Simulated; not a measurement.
# CHAl (triplet): wB97M-V, B2PLYP, RPA-PBE over vertical spin and charge gaps and displaced geometries, 6-31G

Aim: run CHAl (triplet) with these functionals over vertical spin and charge gaps and displaced geometries, and hold them against the top wave-function level at the same points.

Program: an electronic-structure code, Gaussian basis. Level of theory: 6-31G, all electrons in the functionals, frozen cores in the correlation of double hybrids and RPA. These are calculated values, not measurements.

To be run: wB97M-V, B2PLYP, RPA-PBE, at charge 0, triplet; charge 0, singlet; charge 0, quintet; charge 1, doublet; charge 1, quartet; displaced geometry v1; displaced geometry v2.

22 further runs of the same task are left out: 4 that didn't finish, 18 set aside as unsound or not needed.

## Step 1: What is computed

The geometry is a PBE0/def2-TZVP stationary point (not a proven minimum).

3 atoms, charge 0, spin multiplicity 3.

Atoms are counted from 1 here; the program's logs count them from 0.

Bond lengths: Al1–C2 1.916 Å, Al1–H3 1.601 Å. Angles: C2–Al1–H3 180.0°.

No dispersion term is added; wB97M-V holds VV10 nonlocal correlation.

The geometry shown and the zero of energy belong to the point charge 0, triplet. The yardstick, FCI, and other wave-function levels (R restricted, U unrestricted, valence and pair active spaces) come from earlier runs.

## Step 2: wB97M-V, charge 0, triplet

File in.yaml:

```yaml
crystal:
  periodic: [false, false, false]
  atoms:
    - {symbol: Al, position_ang: [0.000000, 0.000000, 0.105100]}
    - {symbol: C, position_ang: [0.000000, 0.000000, -1.811100]}
    - {symbol: H, position_ang: [0.000000, 0.000000, 1.706000]}
basis:
  gaussian: {orbitals: 6-31G}
magnetization: {spin_polarized: true, initial_magnetization: 2}
hamiltonian: {xc: {name: wB97M-V}}
output: {forces: true, orbitals: {seedname: orbitals}}
```

Started as:

```
dft run in.yaml --threads 1 --pin off --events-out ev --progress --plain --max-ram 2393MiB
```

The log of the run, shortened:

```text
Functional definition: wB97M-V
  name "wB97M-V"
  cite "Mardirossian & Head-Gordon, J. Chem. Phys. 144, 214110 (2016) doi:10.1063/1.4952647"
  cite "Becke, J. Chem. Phys. 107, 8554 (1997) doi:10.1063/1.475007"
  cite "Vydrov & Van Voorhis, J. Chem. Phys. 133, 244103 (2010) doi:10.1063/1.3521275"
  # Of w^i u^j: cxij and so on, Table III.
[...]
  gx(w, u) = 1 - cx + cx01*u + cx10*w
  gss(w, u) = css00 + css04*u^4 + css10*w + css20*w^2 + css43*w^4*u^3
  gos(w, u) = cos00 + cos10*w + (cos20 + cos21*u)*w^2 + (cos60 + cos61*u)*w^6
[...]
      + integral(e_c_pw_mod_opposite_spin*gos(b97_w_opposite, b97_u_opposite)) + vv10(b, c)
297 factors; integrals over basis functions are off by at most 1.3e-4 eV
121 factors; integrals over basis functions are off by at most 2.9e-6 eV
[...]
mean field -7641.83309513 eV, -280.8321864254 hartree, gradient 4.0e-5 eV, S^2 2.013971; 1 other end points of the search recorded, 0 dependent functions left out
[...]
reference -7641.83313497 eV, -280.8321878898 hartree; 11, 9 occupied and 13, 15 virtual orbitals, 297 factors
Total energy: -7641.83313497 eV, -280.8321878898 hartree
Atom 0 at     0.000000     0.000000     0.105100 Å, force    -0.000000    -0.000000     0.705779 eV/Å
Atom 1 at     0.000000     0.000000    -1.811100 Å, force    -0.000000     0.000000    -0.756688 eV/Å
Atom 2 at     0.000000     0.000000     1.706000 Å, force     0.000000     0.000000     0.050909 eV/Å
Dipole moment:     0.000000    -0.000000     0.667755 e Å
```

Wall time 4.8 s (1 thread of Arm Neoverse V1, shared host).

From the report: ⟨S²⟩ of the determinant 2.014 (pure triplet: 2.00).

## Step 3: wB97M-V, charge 0, singlet

Changes to in.yaml since step 2:

```diff
@@ -8,4 +8,4 @@
   gaussian: {orbitals: 6-31G}
-magnetization: {spin_polarized: true, initial_magnetization: 2}
+magnetization: {spin_polarized: true, initial_magnetization: 0}
 hamiltonian: {xc: {name: wB97M-V}}
-output: {forces: true, orbitals: {seedname: orbitals}}
+output: {orbitals: {seedname: orbitals}}
```

Launched as before.

The log of the run, shortened:

```text
Functional definition: wB97M-V
  name "wB97M-V"
  cite "Mardirossian & Head-Gordon, J. Chem. Phys. 144, 214110 (2016) doi:10.1063/1.4952647"
  cite "Becke, J. Chem. Phys. 107, 8554 (1997) doi:10.1063/1.475007"
  cite "Vydrov & Van Voorhis, J. Chem. Phys. 133, 244103 (2010) doi:10.1063/1.3521275"
  # Of w^i u^j: cxij and so on, Table III.
[...]
  gx(w, u) = 1 - cx + cx01*u + cx10*w
  gss(w, u) = css00 + css04*u^4 + css10*w + css20*w^2 + css43*w^4*u^3
  gos(w, u) = cos00 + cos10*w + (cos20 + cos21*u)*w^2 + (cos60 + cos61*u)*w^6
[...]
      + integral(e_c_pw_mod_opposite_spin*gos(b97_w_opposite, b97_u_opposite)) + vv10(b, c)
297 factors; integrals over basis functions are off by at most 1.3e-4 eV
121 factors; integrals over basis functions are off by at most 2.9e-6 eV
[...]
mean field -7641.39653192 eV, -280.8161430236 hartree, gradient 1.6e-5 eV, S^2 1.000000; 7 other end points of the search recorded, 0 dependent functions left out
reference -7641.39657218 eV, -280.8161445029 hartree; 10, 10 occupied and 14, 14 virtual orbitals, 297 factors
Total energy: -7641.39657218 eV, -280.8161445029 hartree
```

Wall time 14 s (1 thread of Arm Neoverse V1, shared host).

From the report: ⟨S²⟩ of the determinant 1.000 (pure singlet: 0.00). The determinant is far from a pure spin state, so its energy mixes those of several spin states (harmless only where they are near-degenerate, as at dissociation).

From charge 0, triplet: +10.1 kcal/mol.

## Step 4: wB97M-V, charge 0, quintet

Changes to in.yaml since step 3:

```diff
@@ -8,4 +8,4 @@
   gaussian: {orbitals: 6-31G}
-magnetization: {spin_polarized: true, initial_magnetization: 0}
+magnetization: {spin_polarized: true, initial_magnetization: 4}
 hamiltonian: {xc: {name: wB97M-V}}
-output: {orbitals: {seedname: orbitals}}
+output: {forces: true, orbitals: {seedname: orbitals}}
```

The command is unchanged.

The log of the run, shortened:

```text
Functional definition: wB97M-V
  name "wB97M-V"
  cite "Mardirossian & Head-Gordon, J. Chem. Phys. 144, 214110 (2016) doi:10.1063/1.4952647"
  cite "Becke, J. Chem. Phys. 107, 8554 (1997) doi:10.1063/1.475007"
  cite "Vydrov & Van Voorhis, J. Chem. Phys. 133, 244103 (2010) doi:10.1063/1.3521275"
  # Of w^i u^j: cxij and so on, Table III.
[...]
  gx(w, u) = 1 - cx + cx01*u + cx10*w
  gss(w, u) = css00 + css04*u^4 + css10*w + css20*w^2 + css43*w^4*u^3
  gos(w, u) = cos00 + cos10*w + (cos20 + cos21*u)*w^2 + (cos60 + cos61*u)*w^6
[...]
      + integral(e_c_pw_mod_opposite_spin*gos(b97_w_opposite, b97_u_opposite)) + vv10(b, c)
297 factors; integrals over basis functions are off by at most 1.3e-4 eV
121 factors; integrals over basis functions are off by at most 2.9e-6 eV
[...]
mean field -7639.42079569 eV, -280.7435360561 hartree, gradient 5.4e-6 eV, S^2 6.004731; 1 other end points of the search recorded, 0 dependent functions left out
[...]
reference -7639.42083388 eV, -280.7435374597 hartree; 12, 8 occupied and 12, 16 virtual orbitals, 297 factors
Total energy: -7639.42083388 eV, -280.7435374597 hartree
Atom 0 at     0.000000     0.000000     0.105100 Å, force    -0.000000    -0.000000    -0.185039 eV/Å
Atom 1 at     0.000000     0.000000    -1.811100 Å, force    -0.000000     0.000000    -1.522786 eV/Å
Atom 2 at     0.000000     0.000000     1.706000 Å, force     0.000000     0.000000     1.707824 eV/Å
Dipole moment:     0.000000     0.000000     0.131444 e Å
```

It took 6 s on 1 thread of Arm Neoverse V1, shared host.

From the report: ⟨S²⟩ of the determinant 6.005 (pure quintet: 6.00).

From charge 0, triplet: +55.6 kcal/mol.

## Step 5: wB97M-V, charge 1, doublet

Changes to in.yaml since step 4:

```diff
@@ -8,3 +8,4 @@
   gaussian: {orbitals: 6-31G}
-magnetization: {spin_polarized: true, initial_magnetization: 4}
+total_charge: 1
+magnetization: {spin_polarized: true, initial_magnetization: 1}
 hamiltonian: {xc: {name: wB97M-V}}
```

The command is unchanged.

The log of the run, shortened:

```text
Functional definition: wB97M-V
  name "wB97M-V"
  cite "Mardirossian & Head-Gordon, J. Chem. Phys. 144, 214110 (2016) doi:10.1063/1.4952647"
  cite "Becke, J. Chem. Phys. 107, 8554 (1997) doi:10.1063/1.475007"
  cite "Vydrov & Van Voorhis, J. Chem. Phys. 133, 244103 (2010) doi:10.1063/1.3521275"
  # Of w^i u^j: cxij and so on, Table III.
[...]
  gx(w, u) = 1 - cx + cx01*u + cx10*w
  gss(w, u) = css00 + css04*u^4 + css10*w + css20*w^2 + css43*w^4*u^3
  gos(w, u) = cos00 + cos10*w + (cos20 + cos21*u)*w^2 + (cos60 + cos61*u)*w^6
[...]
      + integral(e_c_pw_mod_opposite_spin*gos(b97_w_opposite, b97_u_opposite)) + vv10(b, c)
297 factors; integrals over basis functions are off by at most 1.3e-4 eV
121 factors; integrals over basis functions are off by at most 2.9e-6 eV
[...]
mean field -7633.38216101 eV, -280.5216203248 hartree, gradient 1.5e-5 eV, S^2 1.251298; 8 other end points of the search recorded, 0 dependent functions left out
[...]
reference -7633.38220264 eV, -280.5216218549 hartree; 10, 9 occupied and 14, 15 virtual orbitals, 297 factors
WARN: the results are in doubt because the forces break the atoms' symmetry
Total energy: -7633.38220264 eV, -280.5216218549 hartree
Atom 0 at     0.000000     0.000000     0.105100 Å, force    -0.000000     0.050322     2.755814 eV/Å
Atom 1 at     0.000000     0.000000    -1.811100 Å, force     0.000000    -0.022906    -2.239061 eV/Å
Atom 2 at     0.000000     0.000000     1.706000 Å, force     0.000000    -0.027416    -0.516753 eV/Å
Dipole moment:     0.000000    -0.001705     0.442186 e Å
In doubt: the forces break the atoms' symmetry
```

Run time: 12 s. Hardware: 1 thread of Arm Neoverse V1, shared host.

From the report: ⟨S²⟩ of the determinant 1.251 (pure doublet: 0.75). The determinant is far from a pure spin state, so its energy mixes those of several spin states (harmless only where they are near-degenerate, as at dissociation). Mind the lines of doubt at the end of the log.

From charge 0, triplet: +194.9 kcal/mol.

## Step 6: wB97M-V, charge 1, quartet

Changes to in.yaml since step 5:

```diff
@@ -9,3 +9,3 @@
 total_charge: 1
-magnetization: {spin_polarized: true, initial_magnetization: 1}
+magnetization: {spin_polarized: true, initial_magnetization: 3}
 hamiltonian: {xc: {name: wB97M-V}}
```

The command is unchanged.

The log of the run, shortened:

```text
Functional definition: wB97M-V
  name "wB97M-V"
  cite "Mardirossian & Head-Gordon, J. Chem. Phys. 144, 214110 (2016) doi:10.1063/1.4952647"
  cite "Becke, J. Chem. Phys. 107, 8554 (1997) doi:10.1063/1.475007"
  cite "Vydrov & Van Voorhis, J. Chem. Phys. 133, 244103 (2010) doi:10.1063/1.3521275"
  # Of w^i u^j: cxij and so on, Table III.
[...]
  gx(w, u) = 1 - cx + cx01*u + cx10*w
  gss(w, u) = css00 + css04*u^4 + css10*w + css20*w^2 + css43*w^4*u^3
  gos(w, u) = cos00 + cos10*w + (cos20 + cos21*u)*w^2 + (cos60 + cos61*u)*w^6
[...]
      + integral(e_c_pw_mod_opposite_spin*gos(b97_w_opposite, b97_u_opposite)) + vv10(b, c)
297 factors; integrals over basis functions are off by at most 1.3e-4 eV
121 factors; integrals over basis functions are off by at most 2.9e-6 eV
[...]
mean field -7634.02621768 eV, -280.5452889707 hartree, gradient 3.0e-5 eV, S^2 3.751701; 0 other end points of the search recorded, 0 dependent functions left out
[...]
reference -7634.02625811 eV, -280.5452904565 hartree; 11, 8 occupied and 13, 16 virtual orbitals, 297 factors
Total energy: -7634.02625811 eV, -280.5452904565 hartree
Atom 0 at     0.000000     0.000000     0.105100 Å, force    -0.000000    -0.000000     0.187583 eV/Å
Atom 1 at     0.000000     0.000000    -1.811100 Å, force     0.000000     0.000000     0.429980 eV/Å
Atom 2 at     0.000000     0.000000     1.706000 Å, force     0.000000     0.000000    -0.617564 eV/Å
Dipole moment:     0.000000    -0.000000     0.467978 e Å
```

Run time: 4 s. Hardware: 1 thread of Arm Neoverse V1, shared host.

From the report: ⟨S²⟩ of the determinant 3.752 (pure quartet: 3.75).

From charge 0, triplet: +180.0 kcal/mol.

## Step 7: wB97M-V, displaced geometry v1

File in.yaml:

```yaml
crystal:
  periodic: [false, false, false]
  atoms:
    - {symbol: Al, position_ang: [-0.015433, -0.009008, 0.126740]}
    - {symbol: C, position_ang: [-0.016266, -0.025151, -1.800613]}
    - {symbol: H, position_ang: [0.031698, 0.034159, 1.673873]}
basis:
  gaussian: {orbitals: 6-31G}
magnetization: {spin_polarized: true, initial_magnetization: 2}
hamiltonian: {xc: {name: wB97M-V}}
output: {forces: true, orbitals: {seedname: orbitals}}
```

The command is unchanged.

The log of the run, shortened:

```text
Functional definition: wB97M-V
  name "wB97M-V"
  cite "Mardirossian & Head-Gordon, J. Chem. Phys. 144, 214110 (2016) doi:10.1063/1.4952647"
  cite "Becke, J. Chem. Phys. 107, 8554 (1997) doi:10.1063/1.475007"
  cite "Vydrov & Van Voorhis, J. Chem. Phys. 133, 244103 (2010) doi:10.1063/1.3521275"
  # Of w^i u^j: cxij and so on, Table III.
[...]
  gx(w, u) = 1 - cx + cx01*u + cx10*w
  gss(w, u) = css00 + css04*u^4 + css10*w + css20*w^2 + css43*w^4*u^3
  gos(w, u) = cos00 + cos10*w + (cos20 + cos21*u)*w^2 + (cos60 + cos61*u)*w^6
[...]
      + integral(e_c_pw_mod_opposite_spin*gos(b97_w_opposite, b97_u_opposite)) + vv10(b, c)
297 factors; integrals over basis functions are off by at most 1.3e-4 eV
121 factors; integrals over basis functions are off by at most 3.1e-6 eV
[...]
mean field -7641.81880415 eV, -280.8316612417 hartree, gradient 4.6e-5 eV, S^2 2.012620; 4 other end points of the search recorded, 0 dependent functions left out
[...]
reference -7641.81884401 eV, -280.8316627067 hartree; 11, 9 occupied and 13, 15 virtual orbitals, 297 factors
Total energy: -7641.81884401 eV, -280.8316627067 hartree
Atom 0 at    -0.015433    -0.009008     0.126740 Å, force    -0.022704    -0.016917    -0.266258 eV/Å
Atom 1 at    -0.016266    -0.025151    -1.800613 Å, force    -0.000775    -0.004765    -0.526482 eV/Å
Atom 2 at     0.031698     0.034159     1.673873 Å, force     0.023478     0.021682     0.792739 eV/Å
Dipole moment:    -0.001996     0.004303     0.691953 e Å
```

Run time: 5.5 s. Hardware: 1 thread of Arm Neoverse V1, shared host.

From the report: ⟨S²⟩ of the determinant 2.013 (pure triplet: 2.00).

From charge 0, triplet: +0.3 kcal/mol.

## Step 8: wB97M-V, displaced geometry v2

File in.yaml:

```yaml
crystal:
  periodic: [false, false, false]
  atoms:
    - {symbol: Al, position_ang: [0.084376, 0.005225, 0.100098]}
    - {symbol: C, position_ang: [-0.080498, 0.013599, -1.804509]}
    - {symbol: H, position_ang: [-0.003878, -0.018825, 1.704411]}
basis:
  gaussian: {orbitals: 6-31G}
magnetization: {spin_polarized: true, initial_magnetization: 2}
hamiltonian: {xc: {name: wB97M-V}}
output: {forces: true, orbitals: {seedname: orbitals}}
```

Launched as before.

The log of the run, shortened:

```text
Functional definition: wB97M-V
  name "wB97M-V"
  cite "Mardirossian & Head-Gordon, J. Chem. Phys. 144, 214110 (2016) doi:10.1063/1.4952647"
  cite "Becke, J. Chem. Phys. 107, 8554 (1997) doi:10.1063/1.475007"
  cite "Vydrov & Van Voorhis, J. Chem. Phys. 133, 244103 (2010) doi:10.1063/1.3521275"
  # Of w^i u^j: cxij and so on, Table III.
[...]
  gx(w, u) = 1 - cx + cx01*u + cx10*w
  gss(w, u) = css00 + css04*u^4 + css10*w + css20*w^2 + css43*w^4*u^3
  gos(w, u) = cos00 + cos10*w + (cos20 + cos21*u)*w^2 + (cos60 + cos61*u)*w^6
[...]
      + integral(e_c_pw_mod_opposite_spin*gos(b97_w_opposite, b97_u_opposite)) + vv10(b, c)
297 factors; integrals over basis functions are off by at most 1.3e-4 eV
121 factors; integrals over basis functions are off by at most 3.0e-6 eV
[...]
mean field -7641.82985055 eV, -280.8320671894 hartree, gradient 8.1e-6 eV, S^2 2.014996; 3 other end points of the search recorded, 0 dependent functions left out
[...]
reference -7641.82989050 eV, -280.8320686577 hartree; 11, 9 occupied and 13, 15 virtual orbitals, 297 factors
Total energy: -7641.82989050 eV, -280.8320686577 hartree
Atom 0 at     0.084376     0.005225     0.100098 Å, force     0.072622    -0.003665     0.836771 eV/Å
Atom 1 at    -0.080498     0.013599    -1.804509 Å, force    -0.072021     0.003462    -0.813937 eV/Å
Atom 2 at    -0.003878    -0.018825     1.704411 Å, force    -0.000600     0.000203    -0.022834 eV/Å
Dipole moment:     0.071396    -0.001810     0.657764 e Å
```

Wall time 6.5 s (1 thread of Arm Neoverse V1, shared host).

From the report: ⟨S²⟩ of the determinant 2.015 (pure triplet: 2.00).

From charge 0, triplet: +0.1 kcal/mol.

## Step 9: B2PLYP, charge 0, triplet

File in.yaml:

```yaml
crystal:
  periodic: [false, false, false]
  atoms:
    - {symbol: Al, position_ang: [0.000000, 0.000000, 0.105100]}
    - {symbol: C, position_ang: [0.000000, 0.000000, -1.811100]}
    - {symbol: H, position_ang: [0.000000, 0.000000, 1.706000]}
basis:
  gaussian: {orbitals: 6-31G}
magnetization: {spin_polarized: true, initial_magnetization: 2}
hamiltonian: {xc: {name: B2PLYP}}
correlation: {electrons: outside_noble_gas}
```

Same command.

The log of the run, shortened:

```text
Functional definition: B2PLYP
  name "B2PLYP"
  cite "Grimme, J. Chem. Phys. 124, 034108 (2006) doi:10.1063/1.2148954"
  cite "Becke, Phys. Rev. A 38, 3098 (1988) doi:10.1103/PhysRevA.38.3098"
  cite "Lee, Yang & Parr, Phys. Rev. B 37, 785 (1988) doi:10.1103/PhysRevB.37.785"
[...]
297 factors; integrals over basis functions are off by at most 1.3e-4 eV
[...]
mean field -7636.85596295 eV, -280.6492801916 hartree, gradient 5.5e-6 eV, S^2 2.005680; 4 other end points of the search recorded, 0 dependent functions left out
6 core orbitals not correlated: weight in the atoms' cores, before any rotation towards them, 1.000 or more for the frozen orbitals, at most 0.000 for the correlated occupied ones
reference -7636.85609273 eV, -280.6492849609 hartree; 5, 3 occupied and 13, 15 virtual orbitals, 297 factors
second order -3.65541207 eV of doubles, -0.00000000 eV of singles
Total energy: -7637.84305399 eV, -280.6855551182 hartree
```

Wall time 1.2 s (1 thread of Arm Neoverse V1, shared host).

From the report: ⟨S²⟩ of the determinant 2.006 (pure triplet: 2.00).

## Step 10: B2PLYP, charge 0, singlet

Changes to in.yaml since step 9:

```diff
@@ -8,3 +8,3 @@
   gaussian: {orbitals: 6-31G}
-magnetization: {spin_polarized: true, initial_magnetization: 2}
+magnetization: {spin_polarized: true, initial_magnetization: 0}
 hamiltonian: {xc: {name: B2PLYP}}
```

Same command.

The log of the run, shortened:

```text
Functional definition: B2PLYP
  name "B2PLYP"
  cite "Grimme, J. Chem. Phys. 124, 034108 (2006) doi:10.1063/1.2148954"
  cite "Becke, Phys. Rev. A 38, 3098 (1988) doi:10.1103/PhysRevA.38.3098"
  cite "Lee, Yang & Parr, Phys. Rev. B 37, 785 (1988) doi:10.1103/PhysRevB.37.785"
[...]
297 factors; integrals over basis functions are off by at most 1.3e-4 eV
[...]
mean field -7636.49548829 eV, -280.6360329921 hartree, gradient 8.6e-6 eV, S^2 1.000000; 11 other end points of the search recorded, 0 dependent functions left out
6 core orbitals not correlated: weight in the atoms' cores, before any rotation towards them, 1.000 or more for the frozen orbitals, at most 0.000 for the correlated occupied ones
reference -7636.49561736 eV, -280.6360377353 hartree; 4, 4 occupied and 14, 14 virtual orbitals, 297 factors
second order -3.82834845 eV of doubles, -0.00000000 eV of singles
Total energy: -7637.52927144 eV, -280.6740238221 hartree
```

Run time: 3.7 s. Hardware: 1 thread of Arm Neoverse V1, shared host.

From the report: ⟨S²⟩ of the determinant 1.000 (pure singlet: 0.00). The determinant is far from a pure spin state, so its energy mixes those of several spin states (harmless only where they are near-degenerate, as at dissociation).

From charge 0, triplet: +7.2 kcal/mol.

## Step 11: B2PLYP, charge 0, quintet

Changes to in.yaml since step 10:

```diff
@@ -8,3 +8,3 @@
   gaussian: {orbitals: 6-31G}
-magnetization: {spin_polarized: true, initial_magnetization: 0}
+magnetization: {spin_polarized: true, initial_magnetization: 4}
 hamiltonian: {xc: {name: B2PLYP}}
```

The command is unchanged.

The log of the run, shortened:

```text
Functional definition: B2PLYP
  name "B2PLYP"
  cite "Grimme, J. Chem. Phys. 124, 034108 (2006) doi:10.1063/1.2148954"
  cite "Becke, Phys. Rev. A 38, 3098 (1988) doi:10.1103/PhysRevA.38.3098"
  cite "Lee, Yang & Parr, Phys. Rev. B 37, 785 (1988) doi:10.1103/PhysRevB.37.785"
[...]
297 factors; integrals over basis functions are off by at most 1.3e-4 eV
[...]
mean field -7634.98317386 eV, -280.5804564618 hartree, gradient 1.2e-6 eV, S^2 6.006763; 5 other end points of the search recorded, 0 dependent functions left out
6 core orbitals not correlated: weight in the atoms' cores, before any rotation towards them, 1.000 or more for the frozen orbitals, at most 0.000 for the correlated occupied ones
reference -7634.98330085 eV, -280.5804611287 hartree; 6, 2 occupied and 12, 16 virtual orbitals, 297 factors
second order -1.91349676 eV of doubles, -0.00000000 eV of singles
Total energy: -7635.49994497 eV, -280.5994474501 hartree
```

It took 2.5 s on 1 thread of Arm Neoverse V1, shared host.

From the report: ⟨S²⟩ of the determinant 6.007 (pure quintet: 6.00).

From charge 0, triplet: +54.0 kcal/mol.

## Step 12: B2PLYP, charge 1, doublet

Changes to in.yaml since step 11:

```diff
@@ -8,3 +8,4 @@
   gaussian: {orbitals: 6-31G}
-magnetization: {spin_polarized: true, initial_magnetization: 4}
+total_charge: 1
+magnetization: {spin_polarized: true, initial_magnetization: 1}
 hamiltonian: {xc: {name: B2PLYP}}
```

Launched as before.

The log of the run, shortened:

```text
Functional definition: B2PLYP
  name "B2PLYP"
  cite "Grimme, J. Chem. Phys. 124, 034108 (2006) doi:10.1063/1.2148954"
  cite "Becke, Phys. Rev. A 38, 3098 (1988) doi:10.1103/PhysRevA.38.3098"
  cite "Lee, Yang & Parr, Phys. Rev. B 37, 785 (1988) doi:10.1103/PhysRevB.37.785"
[...]
297 factors; integrals over basis functions are off by at most 1.3e-4 eV
[...]
mean field -7628.98235785 eV, -280.3599305411 hartree, gradient 3.9e-6 eV, S^2 1.487705; 6 other end points of the search recorded, 0 dependent functions left out
6 core orbitals not correlated: weight in the atoms' cores, before any rotation towards them, 1.000 or more for the frozen orbitals, at most 0.000 for the correlated occupied ones
reference -7628.98248657 eV, -280.3599352714 hartree; 4, 3 occupied and 14, 15 virtual orbitals, 297 factors
second order -2.22164625 eV of doubles, -0.00000000 eV of singles
Total energy: -7629.58233106 eV, -280.3819791497 hartree
```

Wall time 2 s (1 thread of Arm Neoverse V1, shared host).

From the report: ⟨S²⟩ of the determinant 1.488 (pure doublet: 0.75). The determinant is far from a pure spin state, so its energy mixes those of several spin states (harmless only where they are near-degenerate, as at dissociation).

From charge 0, triplet: +190.5 kcal/mol.

[end of part 1 of 2]
